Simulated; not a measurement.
According to LDA (plane waves, PAW), KI in the rock salt structure (Fm-3m) relaxes to a = 6.817 Å. K has 6 nearest neighbours from 3.41 Å (octahedral); I has 6 nearest neighbours from 3.41 Å (octahedral). Its formation energy from the elements is -1.49 eV/atom, with no fitted shifts.

The Kohn–Sham gap is 3.87 eV (direct). The valence maximum lies at Γ and the conduction minimum at Γ. The electron mass is 0.30 mₑ (isotropic).

An equation-of-state fit gives a bulk modulus of 16.0 GPa. The relaxed-ion elastic constants in GPa are C11 = 40.4, C12 = 3.9, C44 = 3.6. The elastic constants imply a Debye temperature near 142 K. Perturbation theory gives ε∞ = 3.12. Letting the ions move raises it to ε0 = 5.05. Born charges are K +1.11, I -1.11 e. The phonon dispersion is stable (no imaginary branch). Without the LO–TO term the highest mode at Γ lies at 115 cm⁻¹.

Measured, for comparison: gap (eV) 6.10 [temperature not stated; as given in arXiv:cond-mat/9809176] against 3.87 (no spin–orbit coupling); B₀ (GPa) 12.7 [0 K or low temperature; 4 K; as given in Klaus Doll, Hermann Stoll, Physical review. B, Condensed matter (1998), arXiv:cond-mat/9801031] against 16.0; ε∞ 2.65 [room temperature; 297 K; as given in H. H. Li, Journal of Physical and Chemical Reference Data (1976), doi:10.1063/1.555536] against 3.12. The calculation is for a static lattice.

The cell was relaxed with LDA under the symmetry of its start. The references are the lowest solids computed at this level, not always the standard phases. Scalar-relativistic: spin–orbit coupling is off unless named, which matters more the heavier the elements.

Potentials: the later of the program's two PAW sets.
